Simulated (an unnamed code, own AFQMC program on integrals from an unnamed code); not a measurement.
# SiCO (singlet): quantum Monte Carlo beside coupled cluster at scale of all distances = 2.389, cc-pVDZ

How near does AFQMC come to the top of the ladder for SiCO (singlet)?

Computed with the unnamed code, Gaussian basis, and an in-house AFQMC program on its integrals; all values are calculated. Level: cc-pVDZ, frozen cores.

Plan: PBE (unrestricted); r2SCAN (unrestricted); PBE0 (unrestricted); B3LYP (unrestricted); wB97M-V (unrestricted); B2PLYP (unrestricted); CCSDT(Q) on RHF; Phaseless AFQMC, CISD trial on RHF; Phaseless AFQMC, single-determinant trial on RHF; UHF; CCSD(T) on UHF; Phaseless AFQMC, CISD trial on UHF.

6 further runs of the same task are left out: 2 for a known fault of the program, 4 that didn't finish. Runs told in other sessions of the task aren't counted.

### 1 The system

The geometry derives from a PBE0/def2-TZVP stationary point (not a proven minimum). All distances are scaled together.

3 atoms, charge 0, spin multiplicity 1.

Atoms are counted from 1 here; the program's logs count them from 0.

No contacts short enough for the rule that draws bonds.

### 2 PBE (unrestricted)

The input, in.yaml:

```yaml
crystal:
  periodic: [false, false, false]
  atoms:
    - {symbol: C, position_ang: [0.000000, 0.000000, 4.122777]}
    - {symbol: Si, position_ang: [0.000000, 0.000000, -0.252438]}
    - {symbol: O, position_ang: [0.000000, 0.000000, -3.870339]}
basis:
  gaussian: {orbitals: cc-pVDZ}
magnetization: {spin_polarized: true, initial_magnetization: 0}
hamiltonian: {xc: {name: PBE}}
output: {orbitals: {seedname: orbitals}}
```

On the command line:

```
> dft run in.yaml --threads 1 --pin off --events-out ev --progress --plain --max-ram 1382MiB
```

The log of the run, cut to the lines that bear on the results:

```text
Functional definition: PBE
  name "PBE"
  cite "Perdew, Burke & Ernzerhof, Phys. Rev. Lett. 77, 3865 (1996) doi:10.1103/PhysRevLett.77.3865"
  parent pbe
[...]
553 factors; their error is unknown
[...]
mean field -10939.06247327 eV, -402.0031311300 hartree, gradient 8.5e-7 eV, S^2 2.689701; 29 other end points of the search recorded, 0 dependent functions left out
reference -10939.06250482 eV, -402.0031322893 hartree; 14, 14 occupied and 32, 32 virtual orbitals, 553 factors
Total energy: -10939.06250482 eV, -402.0031322893 hartree
```

It took 32 s on 1 thread of Intel Xeon Platinum 8559C (Emerald Rapids), shared host.

From the report: ⟨S²⟩ of the determinant 2.690 (pure singlet: 0.00). The determinant of PBE (⟨S²⟩ 2.69) is far from a pure spin state, so its energy mixes those of several spin states; that is harmless only where they are near-degenerate.

### 3 r2SCAN (unrestricted)

in.yaml: that of step 2 with these lines changed.

```diff
@@ -9,3 +9,2 @@
 magnetization: {spin_polarized: true, initial_magnetization: 0}
-hamiltonian: {xc: {name: PBE}}
-output: {orbitals: {seedname: orbitals}}
+hamiltonian: {xc: {name: r2SCAN}}
```

Launched as before.

The log of the run, cut to the lines that bear on the results:

```text
Functional definition: r2SCAN
  name "r2SCAN"
  cite "Furness, Kaplan, Ning, Perdew & Sun, J. Phys. Chem. Lett. 11, 8208 (2020) doi:10.1021/acs.jpclett.0c02405"
  cite "Furness, Kaplan, Ning, Perdew & Sun, J. Phys. Chem. Lett. 11, 9248 (2020) doi:10.1021/acs.jpclett.0c03077"
  parent r2scan
[...]
553 factors; their error is unknown
[...]
mean field -10944.43093025 eV, -402.2004182851 hartree, gradient 1.9e-6 eV, S^2 2.830295; 20 other end points of the search recorded, 0 dependent functions left out
reference -10944.43094052 eV, -402.2004186623 hartree; 14, 14 occupied and 32, 32 virtual orbitals, 553 factors
Total energy: -10944.43094052 eV, -402.2004186623 hartree
```

It took 79 s on 1 thread of Intel Xeon Platinum 8559C (Emerald Rapids), shared host.

From the report: ⟨S²⟩ of the determinant 2.830 (pure singlet: 0.00). The determinant of r2SCAN (⟨S²⟩ 2.83) is far from a pure spin state, so its energy mixes those of several spin states; that is harmless only where they are near-degenerate.

### 4 PBE0 (unrestricted)

in.yaml: that of step 3 with these lines changed.

```diff
@@ -9,2 +9,3 @@
 magnetization: {spin_polarized: true, initial_magnetization: 0}
-hamiltonian: {xc: {name: r2SCAN}}
+hamiltonian: {xc: {name: PBE0}}
+output: {orbitals: {seedname: orbitals}}
```

The command is unchanged.

The log of the run, cut to the lines that bear on the results:

```text
Functional definition: PBE0
  name "PBE0"
  cite "Adamo & Barone, J. Chem. Phys. 110, 6158 (1999) doi:10.1063/1.478522"
  cite "Perdew, Burke & Ernzerhof, Phys. Rev. Lett. 77, 3865 (1996) doi:10.1103/PhysRevLett.77.3865"
  parent pbe
[...]
448 factors; integrals over basis functions are off by at most 4.4e-4 eV
[...]
mean field -10940.03297156 eV, -402.0387962841 hartree, gradient 3.7e-6 eV, S^2 2.885928; 21 other end points of the search recorded, 0 dependent functions left out
reference -10940.03299544 eV, -402.0387971618 hartree; 14, 14 occupied and 32, 32 virtual orbitals, 448 factors
Total energy: -10940.03299544 eV, -402.0387971618 hartree
```

Wall time 24 s (1 thread of Intel Xeon Platinum 8559C (Emerald Rapids), shared host).

From the report: ⟨S²⟩ of the determinant 2.886 (pure singlet: 0.00). The determinant of PBE0 (⟨S²⟩ 2.89) is far from a pure spin state, so its energy mixes those of several spin states; that is harmless only where they are near-degenerate.

### 5 B3LYP (unrestricted)

in.yaml: that of step 4 with these lines changed.

```diff
@@ -9,3 +9,2 @@
 magnetization: {spin_polarized: true, initial_magnetization: 0}
-hamiltonian: {xc: {name: PBE0}}
-output: {orbitals: {seedname: orbitals}}
+hamiltonian: {xc: {name: B3LYP}}
```

Same command.

The log of the run, cut to the lines that bear on the results:

```text
Functional definition: B3LYP
  name "B3LYP"
  cite "Stephens, Devlin, Chabalowski & Frisch, J. Phys. Chem. 98, 11623 (1994) doi:10.1021/j100096a001"
  cite "Becke, Phys. Rev. A 38, 3098 (1988) doi:10.1103/PhysRevA.38.3098"
  cite "Lee, Yang & Parr, Phys. Rev. B 37, 785 (1988) doi:10.1103/PhysRevB.37.785"
  cite "Vosko, Wilk & Nusair, Can. J. Phys. 58, 1200 (1980) doi:10.1139/p80-159"
[...]
448 factors; integrals over basis functions are off by at most 4.4e-4 eV
[...]
mean field -10947.51099077 eV, -402.3136084215 hartree, gradient 7.7e-7 eV, S^2 2.826848; 21 other end points of the search recorded, 0 dependent functions left out
reference -10947.51121396 eV, -402.3136166233 hartree; 14, 14 occupied and 32, 32 virtual orbitals, 448 factors
Total energy: -10947.51121396 eV, -402.3136166233 hartree
```

It took 23 s on 1 thread of Intel Xeon Platinum 8559C (Emerald Rapids), shared host.

From the report: ⟨S²⟩ of the determinant 2.827 (pure singlet: 0.00). The determinant of B3LYP (⟨S²⟩ 2.83) is far from a pure spin state, so its energy mixes those of several spin states; that is harmless only where they are near-degenerate.

### 6 wB97M-V (unrestricted)

in.yaml: that of step 5 with these lines changed.

```diff
@@ -9,2 +9,3 @@
 magnetization: {spin_polarized: true, initial_magnetization: 0}
-hamiltonian: {xc: {name: B3LYP}}
+hamiltonian: {xc: {name: wB97M-V}}
+output: {orbitals: {seedname: orbitals}}
```

Launched as before.

The log of the run, cut to the lines that bear on the results:

```text
Functional definition: wB97M-V
  name "wB97M-V"
  cite "Mardirossian & Head-Gordon, J. Chem. Phys. 144, 214110 (2016) doi:10.1063/1.4952647"
  cite "Becke, J. Chem. Phys. 107, 8554 (1997) doi:10.1063/1.475007"
  cite "Vydrov & Van Voorhis, J. Chem. Phys. 133, 244103 (2010) doi:10.1063/1.3521275"
  # Of w^i u^j: cxij and so on, Table III.
[...]
  gx(w, u) = 1 - cx + cx01*u + cx10*w
  gss(w, u) = css00 + css04*u^4 + css10*w + css20*w^2 + css43*w^4*u^3
  gos(w, u) = cos00 + cos10*w + (cos20 + cos21*u)*w^2 + (cos60 + cos61*u)*w^6
[...]
      + integral(e_c_pw_mod_opposite_spin*gos(b97_w_opposite, b97_u_opposite)) + vv10(b, c)
448 factors; integrals over basis functions are off by at most 4.4e-4 eV
127 factors; integrals over basis functions are off by at most 8.9e-5 eV
[...]
mean field -10945.28871172 eV, -402.2319411726 hartree, gradient 5.6e-6 eV, S^2 2.908209; 24 other end points of the search recorded, 0 dependent functions left out
reference -10945.28874456 eV, -402.2319423794 hartree; 14, 14 occupied and 32, 32 virtual orbitals, 448 factors
Total energy: -10945.28874456 eV, -402.2319423794 hartree
```

Wall time 1.7 min (1 thread of Intel Xeon Platinum 8559C (Emerald Rapids), shared host).

From the report: ⟨S²⟩ of the determinant 2.908 (pure singlet: 0.00). The determinant of wB97M-V (⟨S²⟩ 2.91) is far from a pure spin state, so its energy mixes those of several spin states; that is harmless only where they are near-degenerate.

### 7 B2PLYP (unrestricted)

in.yaml: that of step 6 with these lines changed.

```diff
@@ -9,3 +9,3 @@
 magnetization: {spin_polarized: true, initial_magnetization: 0}
-hamiltonian: {xc: {name: wB97M-V}}
-output: {orbitals: {seedname: orbitals}}
+hamiltonian: {xc: {name: B2PLYP}}
+correlation: {electrons: outside_noble_gas}
```

Launched as before.

The log of the run, cut to the lines that bear on the results:

```text
Functional definition: B2PLYP
  name "B2PLYP"
  cite "Grimme, J. Chem. Phys. 124, 034108 (2006) doi:10.1063/1.2148954"
  cite "Becke, Phys. Rev. A 38, 3098 (1988) doi:10.1103/PhysRevA.38.3098"
  cite "Lee, Yang & Parr, Phys. Rev. B 37, 785 (1988) doi:10.1103/PhysRevB.37.785"
[...]
448 factors; integrals over basis functions are off by at most 4.4e-4 eV
[...]
mean field -10939.19469561 eV, -402.0079902113 hartree, gradient 1.9e-6 eV, S^2 2.971800; 16 other end points of the search recorded, 0 dependent functions left out
7 core orbitals not correlated: weight in the atoms' cores, before any rotation towards them, 1.000 or more for the frozen orbitals, at most 0.000 for the correlated occupied ones
reference -10939.19483887 eV, -402.0079954759 hartree; 7, 7 occupied and 32, 32 virtual orbitals, 448 factors
second order -6.57037850 eV of doubles, -0.00000000 eV of singles
Total energy: -10940.96884107 eV, -402.0731888541 hartree
```

It took 25 s on 1 thread of Intel Xeon Platinum 8559C (Emerald Rapids), shared host.

From the report: ⟨S²⟩ of the determinant 2.972 (pure singlet: 0.00). The determinant of B2PLYP (⟨S²⟩ 2.97) is far from a pure spin state, so its energy mixes those of several spin states; that is harmless only where they are near-degenerate.

### 8 CCSDT(Q) on RHF

in.yaml: that of step 7 with these lines changed.

```diff
@@ -8,4 +8,3 @@
   gaussian: {orbitals: cc-pVDZ}
-magnetization: {spin_polarized: true, initial_magnetization: 0}
-hamiltonian: {xc: {name: B2PLYP}}
-correlation: {electrons: outside_noble_gas}
+magnetization: {spin_polarized: false}
+correlation: {method: ccsdt_q, electrons: outside_noble_gas}
```

The command is unchanged.

The log of the run:

```text
Functional definition: HF
  name "HF"
  cite "Fock, Z. Phys. 61, 126 (1930) doi:10.1007/BF01340294"
  parent pbe
  exchange = exact_x
  correlation = 0
758 factors; integrals over basis functions are off by at most 1.2e-7 eV
mean field evaluation 1: about -10885.2634 eV, gradient 7.0e1 eV
mean field evaluation 2: about -10885.2636 eV, gradient 7.0e1 eV
mean field evaluation 4: about -10739.4388 eV, gradient 1.2e2 eV
mean field evaluation 8: about -10885.9418 eV, gradient 7.3e1 eV
mean field evaluation 16: about -10913.2040 eV, gradient 2.1e-4 eV
mean field evaluation 32: about -10913.3688 eV, gradient 1.0e-3 eV
mean field evaluation 64: about -10913.2040 eV, gradient 2.4e-4 eV
mean field evaluation 96: about -10912.9946 eV, gradient 3.5e-5 eV
mean field evaluation 128: about -10913.0080 eV, gradient 1.8e-5 eV
mean field evaluation 160: about -10913.2247 eV, gradient 2.3e0 eV
mean field evaluation 192: about -10913.1759 eV, gradient 3.2e-1 eV
mean field evaluation 224: about -10913.1139 eV, gradient 4.8e-2 eV
mean field evaluation 256: about -10913.0158 eV, gradient 2.4e-1 eV
mean field evaluation 288: about -10913.0950 eV, gradient 2.3e-2 eV
mean field evaluation 320: about -10913.3674 eV, gradient 7.1e-2 eV
mean field evaluation 352: about -10913.3688 eV, gradient 3.7e-2 eV
mean field evaluation 384: about -10913.2323 eV, gradient 6.8e-2 eV
mean field evaluation 416: about -10913.3039 eV, gradient 4.1e-1 eV
mean field evaluation 448: about -10912.9808 eV, gradient 6.0e-1 eV
mean field evaluation 480: about -10913.1620 eV, gradient 2.4e-1 eV
mean field evaluation 512: about -10913.1966 eV, gradient 3.7e-1 eV
mean field evaluation 544: about -10913.1264 eV, gradient 4.5e-1 eV
mean field evaluation 576: about -10913.2038 eV, gradient 1.1e-1 eV
mean field evaluation 608: about -10913.1856 eV, gradient 2.8e-4 eV
mean field evaluation 640: about -10913.1085 eV, gradient 5.4e-1 eV
mean field evaluation 672: about -10912.9946 eV, gradient 1.0e-2 eV
mean field evaluation 704: about -10912.7864 eV, gradient 1.1e-4 eV
mean field evaluation 736: about -10913.0813 eV, gradient 1.5e0 eV
mean field evaluation 768: about -10912.9806 eV, gradient 6.7e-4 eV
mean field evaluation 800: about -10913.1206 eV, gradient 9.8e-1 eV
mean field evaluation 832: about -10912.9806 eV, gradient 1.9e-3 eV
mean field evaluation 864: about -10913.2040 eV, gradient 2.6e-2 eV
mean field evaluation 896: about -10913.1083 eV, gradient 8.0e-4 eV
mean field evaluation 928: about -10913.2330 eV, gradient 1.8e-1 eV
mean field evaluation 960: about -10912.9863 eV, gradient 3.2e0 eV
mean field evaluation 992: about -10912.9901 eV, gradient 1.2e0 eV
mean field evaluation 1024: about -10913.2040 eV, gradient 9.5e-7 eV
mean field evaluation 1056: about -10913.1863 eV, gradient 3.5e-1 eV
mean field evaluation 1088: about -10912.7864 eV, gradient 2.6e-3 eV
mean field evaluation 1120: about -10913.0047 eV, gradient 2.8e-2 eV
mean field evaluation 1152: about -10912.9806 eV, gradient 1.3e-2 eV
mean field evaluation 1184: about -10913.1275 eV, gradient 2.0e-3 eV
mean field evaluation 1216: about -10912.9806 eV, gradient 3.1e-4 eV
mean field evaluation 1248: about -10913.0082 eV, gradient 7.9e0 eV
mean field evaluation 1280: about -10913.1381 eV, gradient 6.9e-1 eV
mean field evaluation 1312: about -10912.8948 eV, gradient 3.9e0 eV
mean field evaluation 1344: about -10912.9817 eV, gradient 4.5e0 eV
mean field evaluation 1376: about -10913.1275 eV, gradient 7.5e-4 eV
mean field evaluation 1408: about -10913.3688 eV, gradient 2.3e-4 eV
mean field evaluation 1440: about -10912.9805 eV, gradient 8.4e-2 eV
mean field evaluation 1472: about -10913.0804 eV, gradient 5.2e-3 eV
mean field evaluation 1504: about -10913.1275 eV, gradient 1.6e-3 eV
mean field evaluation 1536: about -10913.2240 eV, gradient 9.3e-1 eV
mean field evaluation 1568: about -10913.1548 eV, gradient 7.9e-4 eV
mean field evaluation 1600: about -10913.3688 eV, gradient 2.6e-4 eV
mean field evaluation 1632: about -10913.0080 eV, gradient 1.2e-2 eV
mean field evaluation 1664: about -10913.1083 eV, gradient 9.1e-4 eV
mean field evaluation 1696: about -10913.1548 eV, gradient 2.3e-4 eV
mean field evaluation 1728: about -10913.1969 eV, gradient 1.1e0 eV
mean field evaluation 1760: about -10913.1275 eV, gradient 6.9e-4 eV
mean field evaluation 1792: about -10913.1275 eV, gradient 4.1e-2 eV
mean field evaluation 1824: about -10913.3688 eV, gradient 1.1e-3 eV
mean field evaluation 1856: about -10913.0944 eV, gradient 3.0e-4 eV
mean field evaluation 1888: about -10912.9806 eV, gradient 1.1e-2 eV
mean field evaluation 1920: about -10912.7871 eV, gradient 5.5e-1 eV
mean field evaluation 1952: about -10913.3688 eV, gradient 6.3e-2 eV
mean field evaluation 1984: about -10913.2040 eV, gradient 1.5e-2 eV
mean field evaluation 2016: about -10913.3688 eV, gradient 1.5e-2 eV
mean field evaluation 2048: about -10912.9920 eV, gradient 5.7e0 eV
mean field evaluation 2080: about -10913.0079 eV, gradient 1.7e-1 eV
mean field evaluation 2112: about -10913.1275 eV, gradient 2.5e-4 eV
mean field evaluation 2144: about -10913.0977 eV, gradient 4.4e0 eV
mean field evaluation 2176: about -10913.1218 eV, gradient 6.3e-1 eV
mean field evaluation 2208: about -10913.1083 eV, gradient 9.4e-2 eV
mean field evaluation 2240: about -10913.0586 eV, gradient 1.8e0 eV
mean field evaluation 2272: about -10913.1604 eV, gradient 2.4e0 eV
mean field evaluation 2304: about -10912.9468 eV, gradient 2.5e0 eV
mean field evaluation 2336: about -10912.9805 eV, gradient 6.8e-2 eV
mean field evaluation 2368: about -10913.0352 eV, gradient 3.8e0 eV
mean field evaluation 2400: about -10912.7282 eV, gradient 5.4e0 eV
mean field evaluation 2432: about -10913.0939 eV, gradient 6.4e-1 eV
mean field evaluation 2464: about -10913.3634 eV, gradient 8.1e-1 eV
mean field evaluation 2496: about -10913.1547 eV, gradient 6.3e-2 eV
mean field evaluation 2528: about -10913.0804 eV, gradient 3.8e-4 eV
mean field evaluation 2560: about -10912.9806 eV, gradient 1.8e-3 eV
mean field evaluation 2592: about -10913.2040 eV, gradient 9.5e-7 eV
mean field -10913.36883211 eV, -401.0589072329 hartree, gradient 1.9e-6 eV, S^2 0.000000; 46 other end points of the search recorded, 0 dependent functions left out; unrestricted orbitals would lower it
[... 25 lines left out ...]
determinant -10913.36883211 eV, -401.0589072329 hartree, with singles and doubles -10922.38686229 eV, -401.3903137295 hartree
determinant -10913.23358396 eV, -401.0539369552 hartree, with singles and doubles -10922.25726876 eV, -401.3855512551 hartree
determinant -10913.20395995 eV, -401.0528482928 hartree, with singles and doubles -10922.28563296 eV, -401.3865936203 hartree
determinant -10913.18559503 eV, -401.0521733943 hartree, with singles and doubles -10922.36768699 eV, -401.3896090502 hartree
determinant -10913.15484489 eV, -401.0510433477 hartree, with singles and doubles -10922.20068150 eV, -401.3834717116 hartree
determinant -10913.12753573 eV, -401.0500397546 hartree, with singles and doubles -10922.18255562 eV, -401.3828055978 hartree
determinant -10913.10831314 eV, -401.0493333373 hartree, with singles and doubles -10922.34607732 eV, -401.3888149093 hartree
determinant -10913.09438993 eV, -401.0488216687 hartree, with singles and doubles -10922.25933117 eV, -401.3856270471 hartree
determinant -10913.08041960 eV, -401.0483082686 hartree, with singles and doubles -10922.34734092 eV, -401.3888613459 hartree
determinant -10913.00798983 eV, -401.0456465238 hartree, with singles and doubles -10922.28385141 eV, -401.3865281493 hartree
determinant -10912.99489600 eV, -401.0451653344 hartree, with singles and doubles -10922.21803929 eV, -401.3841095987 hartree
determinant -10912.99463943 eV, -401.0451559057 hartree, with singles and doubles -10922.21790788 eV, -401.3841047694 hartree
determinant -10912.98057103 eV, -401.0446389014 hartree, with singles and doubles -10922.28049898 eV, -401.3864049497 hartree
determinant -10912.78638744 eV, -401.0375027860 hartree, with singles and doubles -10922.20812989 eV, -401.3837454348 hartree
determinant -10913.36883211 eV, -401.0589072329 hartree, with singles and doubles -10922.59358700 eV, -401.3979107223 hartree
determinant -10913.23358396 eV, -401.0539369552 hartree, with no singles and doubles
determinant -10913.20395995 eV, -401.0528482928 hartree, with singles and doubles -10922.50998547 eV, -401.3948384229 hartree
determinant -10913.18559503 eV, -401.0521733943 hartree, with singles and doubles -10922.46801596 eV, -401.3932960716 hartree
determinant -10913.15484489 eV, -401.0510433477 hartree, with singles and doubles -10922.44780888 eV, -401.3925534752 hartree
determinant -10913.12753573 eV, -401.0500397546 hartree, with singles and doubles -10922.43536106 eV, -401.3920960265 hartree
determinant -10913.10831314 eV, -401.0493333373 hartree, with no singles and doubles
determinant -10913.09438993 eV, -401.0488216687 hartree, with singles and doubles -10922.41141774 eV, -401.3912161257 hartree
determinant -10913.08041960 eV, -401.0483082686 hartree, with singles and doubles -10922.41171004 eV, -401.3912268675 hartree
determinant -10913.00798983 eV, -401.0456465238 hartree, with singles and doubles -10922.37934905 eV, -401.3900376229 hartree
determinant -10912.99489600 eV, -401.0451653344 hartree, with singles and doubles -10922.34757852 eV, -401.3888700774 hartree
determinant -10912.99463943 eV, -401.0451559057 hartree, with singles and doubles -10922.34777692 eV, -401.3888773685 hartree
determinant -10912.98057103 eV, -401.0446389014 hartree, with no singles and doubles
determinant -10912.78638744 eV, -401.0375027860 hartree, with no singles and doubles
unrestricted determinant -10920.44427261 eV, -401.3189248753 hartree, S^2 3.0420
7 core orbitals not correlated: weight in the atoms' cores, before any rotation towards them, 1.000 or more for the frozen orbitals, at most 0.000 for the correlated occupied ones
[... 1 line left out ...]
second order -6.66326949 eV of doubles, -0.00000000 eV of singles
[... 355 lines left out ...]
the amplitudes didn't converge, or were refused; trying again from the screening CCSD amplitudes
[... 340 lines left out ...]
Error: not converged in 300 cycles: update norm 1.758e-1, energy change -6.716e-4 eV, smallest ratio of the change in the update to the step in singles and doubles: 7.4e-3
```

Run time: 3.7 min. Hardware: 1 thread of Intel Xeon Platinum 8559C (Emerald Rapids), shared host; peak memory 0.4 GiB.

The run did not converge; it gives no energy for the table.

[end of part 1 of 2]
